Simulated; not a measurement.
Lattice thermal conductivity (direction average) of NaCl (rock salt, Fm-3m) from a three-phonon Boltzmann calculation with natural isotopes, PBEsol functional, plane-wave PAW; third-order constants from a 54-atom supercell out to 5.9 Å, harmonic mesh 6×6×6, k mesh 6×6×6, scattering mesh 15×15×15.

```
T (K)  κ (W/m/K)
-----  ---------
200         12.6
250         10.2
300         8.61
400         6.58
500         5.35
600         4.52
800            ?
```

Q: Fit a power law y = A x^b to κ (y) against T (x) over the rows shown, predict the withheld row, and say how far to trust it.

A: With u = ln x and v = ln y, the means are 5.854 and 2.013, Σ(u−ū)(v−v̄) = -0.8260 and Σ(u−ū)² = 0.8856, so the slope is -0.933 and the intercept 7.473. The largest residual of the fit, taken in κ itself and not in its logarithm, is 0.024 W/m/K. At x = 800 it predicts 3.45; the computed value is 3.47, so the extrapolation misses by -0.02 (-0.5 %). The form of the fit is imposed, not derived, and one withheld row is a single test of it.

Computed at 300 K against measurement: lattice thermal conductivity 8.6 computed, 7.1 measured W/(m K) (+21 %; Cormac Toher, Corey Oses, Jose J. Plata et al., Physical Review Materials (2017), arXiv:1611.05714).  

The result is for a perfect infinite crystal and omits four-phonon processes and thermal expansion (one fixed cell at all temperatures).

Whether this phase is the stable one at each condition was not tested.
